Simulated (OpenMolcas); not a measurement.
# C2H4O (oxirane): B97-D (no dispersion term)/ANO-R2 (sfX2C, RICD fitting)

What is the vertical ionisation energy of C2H4O (oxirane) at B97-D (no dispersion term)/ANO-R2 (sfX2C, RICD fitting)? 

The calculation is run with OpenMolcas 26.06.

**The experiment to reproduce.**

NIST CCCBDB quotes, for the gas: dipole moment 1.89 D.

The runs below are set against these values where they give the same quantity.

## Step 1: The molecule

C2H4O has 7 atoms, charge 0, and is taken as a singlet. As SMILES, `C1CO1`. The shape is that of a PBE0-D4/def2-TZVP optimisation.

Bond lengths: C1–C2 1.458 Å, C1–O3 1.416 Å, C2–O3 1.416 Å, C1–H4 1.087 Å, C1–H5 1.087 Å, C2–H6 1.087 Å, C2–H7 1.087 Å. Some angles: C1–C2–O3 59.0°, C2–C1–O3 59.0°, C1–O3–C2 62.0°, C1–C2–H6 119.5°, C1–C2–H7 119.5°, O3–C2–H6 115.3°, O3–C2–H7 115.3°, C2–C1–H4 119.5°, C2–C1–H5 119.5°, O3–C1–H4 115.3°.

## Step 2: A single-point energy at B97-D (no dispersion term)/ANO-R2 (sfX2C, RICD fitting)

job.inp

```
* C2H4O Kohn-Sham DFT
>>> EXPORT MOLCAS_PRINT=2

&GATEWAY
 Coord
 7
 bohr
 C     -1.14233944    -0.51570626    -0.57390982
 C      1.22832198     0.31029303     0.56124866
 O     -0.64231791     2.07983257    -0.16308336
 H     -1.17011842    -1.10492287    -2.54149267
 H     -2.60479849    -1.32866644     0.61775147
 H      1.50611172     0.10355699     2.58609020
 H      2.94079180     0.32730056    -0.57315393
 Basis
 ANO-R2
 Group
 NoSym
 RICD

&SEWARD

&SCF
 KSDFT
 GGA_XC_B97_D
 PrOrbitals
 1 1
```

Launch:

```sh
export MOLCAS_MEM=1860
pymolcas job.inp > job.log
```

Output:

```text
--- Start Module: gateway ---
[...]
--- Stop Module: gateway /rc=_RC_ALL_IS_WELL_ ---
--- Start Module: seward ---
[...]
      Basis functions          155
--- Stop Module: seward /rc=_RC_ALL_IS_WELL_ ---
[...]
--- Start Module: scf ---
[...]
 ###    WARNING:  Find_Functional: Dispersion corrections are                ###
 ###    not implemented!                                                     ###
 ###############################################################################
[...]
       Convergence after  13 Iterations
[...]
::    Total KS-DFT energy                            -153.8371003937
[...]
      Total spin, S                                     0.0000000000
[...]
      Total electronic charge=   24.000000
      Total            charge=   -0.000000
[...]
      Dipole Moment (debye):
      Origin of the operator (angstrom)=   -0.1029    0.3460   -0.0321
                   X=  5.1575E-01               Y= -1.6426E+00               Z=  1.1792E-01           Total=  1.7257E+00
      Quadrupole Moment (debye*angstrom):
[...]
--- Stop Module: scf /rc=_RC_ALL_IS_WELL_ ---
[...]
```

Run time: 28 s. Hardware: 1 thread of AMD EPYC 7R43 (Zen 3), shared host; peak memory 0.23 GiB.

## Step 3: The doublet cation

job.input

```
&gateway
  coord
  7
  bohr
  C     -1.14233944    -0.51570626    -0.57390982
  C      1.22832198     0.31029303     0.56124866
  O     -0.64231791     2.07983257    -0.16308336
  H     -1.17011842    -1.10492287    -2.54149267
  H     -2.60479849    -1.32866644     0.61775147
  H      1.50611172     0.10355699     2.58609020
  H      2.94079180     0.32730056    -0.57315393
  basis=ANO-R2
  group=NoSym
  ricd

&seward

&scf
  uhf
  charge=1
  spin=2
  ksdft=GGA_XC_B97_D
  prorbitals=1 1
```

Launch:

```sh
export MOLCAS_MEM=1860
pymolcas job.input > job.log
```

Output:

```text
--- Start Module: gateway ---
[...]
--- Stop Module: gateway /rc=_RC_ALL_IS_WELL_ ---
--- Start Module: seward ---
[...]
      Basis functions          155
--- Stop Module: seward /rc=_RC_ALL_IS_WELL_ ---
[...]
--- Start Module: scf ---
[...]
 ###    WARNING:  Find_Functional: Dispersion corrections are                ###
 ###    not implemented!                                                     ###
 ###############################################################################
[...]
       Convergence after  19 Iterations
[...]
::    Total KS-DFT energy                            -153.4541697890
[...]
      Total spin, S                                     0.5021670133
[...]
      Total electronic charge=   23.000000
      Total            charge=    1.000000
[...]
      Dipole Moment (debye):
      Origin of the operator (angstrom)=   -0.1029    0.3460   -0.0321
                   X=  5.7175E-01               Y= -1.8203E+00               Z=  1.3095E-01           Total=  1.9125E+00
      Center of Charge (angstrom)
[...]
--- Stop Module: scf /rc=_RC_ALL_IS_WELL_ ---
[...]
```

It took 50 s on 1 thread of AMD EPYC 7R43 (Zen 3), shared host; peak memory 0.24 GiB.

## Step 4: Summary of results

At B97-D (no dispersion term)/ANO-R2 (sfX2C, RICD fitting):

```
                                          quantity          value
                       singlet C2H4O: total energy  -153.83710 Eh
                      singlet C2H4O: dipole moment         1.73 D
                        singlet C2H4O: HOMO energy       -6.27 eV
                        singlet C2H4O: LUMO energy        0.06 eV
                      singlet C2H4O: HOMO–LUMO gap        6.34 eV
                      doublet cation: total energy  -153.45417 Eh
doublet cation: HOMO energy (highest over α and β)      -15.69 eV
 doublet cation: LUMO energy (lowest over α and β)      -14.49 eV
                              doublet cation: ⟨S²⟩          0.754
vertical ionisation energy (to the doublet cation)      10.420 eV
```

Removing an electron at fixed nuclei costs 10.42 eV (240 kcal/mol). −ε(HOMO) before ionisation, 6.27 eV, is 4.15 eV below this ionisation energy. At B97-D (no dispersion term)/ANO-R2: Experiment gives 1.89 D for the dipole moment (NIST CCCBDB), so the computed value is 0.16 D (9 %) too low.
